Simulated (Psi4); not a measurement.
**A workflow on HNC (hydrogen isocyanide)**

We compute a geometry optimisation (BLYP/6-31G*), then vibrational wavenumbers of HNC (hydrogen isocyanide). Input form: an ASE script.

The calculation is run with Psi4 1.11.

**The experiment to reproduce.**

NIST CCCBDB quotes, for the gas: dipole moment 3.05 D.

How close the calculation comes is told below.

### 1 The structure to begin with

HNC: 3 atoms, total charge 0, spin state singlet. SMILES: `[C-]#[NH+]`. The coordinates come from a GFN2-xTB relaxation. The run starts from this shape.

Bond lengths: C1–N2 1.158 Å, N2–H3 0.998 Å. Angles: C1–N2–H3 180.0°.

### 2 A geometry optimisation at BLYP/6-31G(d) (density fitting, Cartesian functions) (run 1)

The input, run.py:

```python
import numpy as np
from ase.calculators.psi4 import Psi4
from ase import Atoms
from ase.optimize import FIRE

atoms = Atoms(['C', 'N', 'H'], positions=[
    [-0.621730, 0.881050, -0.240870],
    [0.030280, -0.042450, 0.011770],
    [0.591450, -0.838600, 0.229100],
])
calc = Psi4(atoms=atoms, method='blyp', basis='6-31G*', memory='1600MB', num_threads=1, charge=0, multiplicity=1, label='chn')
atoms.calc = calc

opt = FIRE(atoms)
done = opt.run(fmax=0.01, steps=60)
print('converged:', done)
for s, p in zip(atoms.symbols, atoms.positions):
    print(f'{s:2s} {p[0]:12.6f} {p[1]:12.6f} {p[2]:12.6f}')
```

The run is started by

```console
python run.py
```

chn.dat, shortened:

```text
[...]
  Running in c1 symmetry.
[...]
  Nuclear repulsion =   23.814118006517390
[...]
  Multiplicity = 1
[...]
  Nalpha       = 7
  Nbeta        = 7
[...]
    Number of basis functions: 32
[...]
   @DF-RKS iter   1:   -93.21817863654543   -2.69486e-01   1.79939e-02 DIIS/ADIIS
[...]
   @DF-RKS iter   9:   -93.37154296945172   -1.13687e-12   8.47957e-09 DIIS
[...]
    Orbital Energies [Eh]
    ---------------------
    Doubly Occupied:
       1A    -14.068830     2A     -9.969111     3A     -0.843857
       4A     -0.594372     5A     -0.316681     6A     -0.316681
       7A     -0.257847
[...]
  @DF-RKS Final Energy:   -93.37154296945172
   => Energetics <=
    Nuclear Repulsion Energy =             23.8141180065173899
    One-Electron Energy =                -172.5919887240777371
    Two-Electron Energy =                  67.9630774817631647
    DFT Exchange-Correlation Energy =     -12.5567497336545468
    Empirical Dispersion Energy =           0.0000000000000000
    VV10 Nonlocal Energy =                  0.0000000000000000
    Total Energy =                        -93.3715429694517240
[...]
 Multipole Moments:
 ------------------------------------------------------------------------------------
     Multipole            Electronic (a.u.)      Nuclear  (a.u.)        Total (a.u.)
 ------------------------------------------------------------------------------------
 L = 1.  Multiply by 2.5417464519 to convert [e a0] to [Debye]
 Dipole X            :         -0.1433563            0.7899161            0.6465598
 Dipole Y            :          0.2031974           -1.1199868           -0.9167894
 Dipole Z            :         -0.0555349            0.3059775            0.2504426
 Magnitude           :                                                    1.1494625
[...]
  -Total Gradient:
     Atom            X                  Y                   Z
    ------   -----------------  -----------------  -----------------
       1       -0.000078155810     0.000100615368    -0.000031138348
       2        0.000040369759    -0.000035059622     0.000017517138
       3        0.000039349222    -0.000067752737     0.000014228352
[...]
```

Standard output:

```text
Step     Time          Energy          fmax
FIRE:    0 hh:mm:ss    -2540.716768        3.408234
FIRE:    1 hh:mm:ss    -2540.682450        5.036627
FIRE:    2 hh:mm:ss    -2540.752425        2.215853
FIRE:    3 hh:mm:ss    -2540.753627        2.125060
FIRE:    4 hh:mm:ss    -2540.758106        1.772866
FIRE:    5 hh:mm:ss    -2540.764285        1.135694
FIRE:    6 hh:mm:ss    -2540.768430        0.368087
FIRE:    7 hh:mm:ss    -2540.768202        0.505901
FIRE:    8 hh:mm:ss    -2540.768261        0.487613
FIRE:    9 hh:mm:ss    -2540.768371        0.451706
FIRE:   10 hh:mm:ss    -2540.768515        0.399490
FIRE:   11 hh:mm:ss    -2540.768674        0.332887
FIRE:   12 hh:mm:ss    -2540.768824        0.254390
FIRE:   13 hh:mm:ss    -2540.768944        0.167026
FIRE:   14 hh:mm:ss    -2540.769018        0.086796
FIRE:   15 hh:mm:ss    -2540.769039        0.079115
FIRE:   16 hh:mm:ss    -2540.769039        0.078600
FIRE:   17 hh:mm:ss    -2540.769040        0.077576
FIRE:   18 hh:mm:ss    -2540.769041        0.076055
FIRE:   19 hh:mm:ss    -2540.769043        0.074049
FIRE:   20 hh:mm:ss    -2540.769045        0.071582
FIRE:   21 hh:mm:ss    -2540.769048        0.068684
FIRE:   22 hh:mm:ss    -2540.769050        0.065385
FIRE:   23 hh:mm:ss    -2540.769053        0.061318
FIRE:   24 hh:mm:ss    -2540.769057        0.056388
FIRE:   25 hh:mm:ss    -2540.769061        0.050510
FIRE:   26 hh:mm:ss    -2540.769066        0.046975
FIRE:   27 hh:mm:ss    -2540.769071        0.045007
FIRE:   28 hh:mm:ss    -2540.769077        0.042295
FIRE:   29 hh:mm:ss    -2540.769082        0.038579
FIRE:   30 hh:mm:ss    -2540.769087        0.033559
FIRE:   31 hh:mm:ss    -2540.769092        0.026929
FIRE:   32 hh:mm:ss    -2540.769096        0.022749
FIRE:   33 hh:mm:ss    -2540.769099        0.015421
FIRE:   34 hh:mm:ss    -2540.769099        0.006744
converged: True
C     -0.635147     0.900089    -0.246066
N      0.033865    -0.047582     0.013155
H      0.601277    -0.852501     0.232910
```

It took 52 s on 1 thread of AMD EPYC 7R43 (Zen 3), shared host; peak memory 0.54 GiB.

Step by step:

```tsv
step	energy from the first frame kept (eV)	largest force (eV/Å)
0	0.0000	3.4082
2	-0.0357	2.2159
4	-0.0413	1.7729
6	-0.0517	0.3681
8	-0.0515	0.4876
10	-0.0517	0.3995
12	-0.0521	0.2544
14	-0.0522	0.0868
16	-0.0523	0.0786
18	-0.0523	0.0761
20	-0.0523	0.0716
22	-0.0523	0.0654
24	-0.0523	0.0564
26	-0.0523	0.0470
28	-0.0523	0.0423
30	-0.0523	0.0336
32	-0.0523	0.0227
34	-0.0523	0.0067
```

After the run. Bond lengths: C1–N2 1.189 Å, N2–H3 1.009 Å. Angles: C1–N2–H3 180.0°.

### 3 Vibrational wavenumbers at BLYP/6-31G(d) (density fitting, Cartesian functions) (run 2)

The input, chn.xyz:

```xyz
3
CHN
C     -0.631412     0.894810    -0.244618
N      0.037601    -0.052861     0.014603
H      0.605013    -0.857780     0.234358
```

The input, run_ase.py:

```python
import numpy as np
from ase.calculators.psi4 import Psi4
from ase.io import read
from ase.vibrations import Vibrations

mol = read('chn.xyz')
calc = Psi4(atoms=mol, method='blyp', basis='6-31G*', memory='1600MB', num_threads=1, charge=0, multiplicity=1, label='calc')
mol.calc = calc

vib = Vibrations(mol, delta=0.005)
vib.run()
vib.summary()
```

The run is started by

```console
python run_ase.py
```

calc.dat, shortened:

```text
[...]
  Running in c1 symmetry.
[...]
  Nuclear repulsion =   23.809394366669704
[...]
  Multiplicity = 1
[...]
  Nalpha       = 7
  Nbeta        = 7
[...]
    Number of basis functions: 32
[...]
   @DF-RKS iter   1:   -93.21820044975324   -2.69791e-01   1.79869e-02 ADIIS/DIIS
[...]
   @DF-RKS iter  10:   -93.37154157939118   -4.26326e-14   4.04760e-09 DIIS
[...]
    Orbital Energies [Eh]
    ---------------------
    Doubly Occupied:
       1A    -14.068893     2A     -9.969084     3A     -0.843758
       4A     -0.594065     5A     -0.316643     6A     -0.316642
       7A     -0.257835
[...]
  @DF-RKS Final Energy:   -93.37154157939118
   => Energetics <=
    Nuclear Repulsion Energy =             23.8093943666697037
    One-Electron Energy =                -172.5837690014061252
    Two-Electron Energy =                  67.9591341648999787
    DFT Exchange-Correlation Energy =     -12.5563011095547221
    Empirical Dispersion Energy =           0.0000000000000000
    VV10 Nonlocal Energy =                  0.0000000000000000
    Total Energy =                        -93.3715415793911774
[...]
 Multipole Moments:
 ------------------------------------------------------------------------------------
     Multipole            Electronic (a.u.)      Nuclear  (a.u.)        Total (a.u.)
 ------------------------------------------------------------------------------------
 L = 1.  Multiply by 2.5417464519 to convert [e a0] to [Debye]
 Dipole X            :         -0.1434967            0.7899162            0.6464195
 Dipole Y            :          0.2033965           -1.1199871           -0.9165907
 Dipole Z            :         -0.0561472            0.3104908            0.2543436
 Magnitude           :                                                    1.1500814
[...]
  -Total Gradient:
     Atom            X                  Y                   Z
    ------   -----------------  -----------------  -----------------
       1       -0.000061626499     0.000077225216     0.000018378315
       2       -0.000522686622     0.000763596729    -0.000299878913
       3        0.000585881436    -0.000843026019     0.000282034931
[...]
```

Standard output:

```text
---------------------
  #    meV     cm^-1
---------------------
  0    0.0       0.1
  1    0.0       0.2
  2    0.0       0.2
  3    1.5      11.7
  4    2.1      17.3
  5   53.4     431.1
  6   53.5     431.7
  7  250.8    2022.5
  8  457.9    3693.6
---------------------
Zero-point energy: 0.410 eV
```

Wall time 32 s (1 thread of AMD EPYC 7R43 (Zen 3), shared host); peak memory 0.43 GiB.

### 4 Results

```
                                   quantity         value
run 1, BLYP/6-31G*: total energy at the end  -93.37154 Eh
          run 1, BLYP/6-31G*: dipole moment        2.92 D
            run 1, BLYP/6-31G*: HOMO energy      -7.02 eV
            run 1, BLYP/6-31G*: LUMO energy      -0.19 eV
          run 1, BLYP/6-31G*: HOMO–LUMO gap       6.82 eV
```

The optimisation (run 1, BLYP/6-31G*) took 34 steps and changed the energy by -0.052 eV. Experiment gives 3.05 D for the dipole moment (NIST CCCBDB), so the computed value is 0.13 D (4 %) too low.
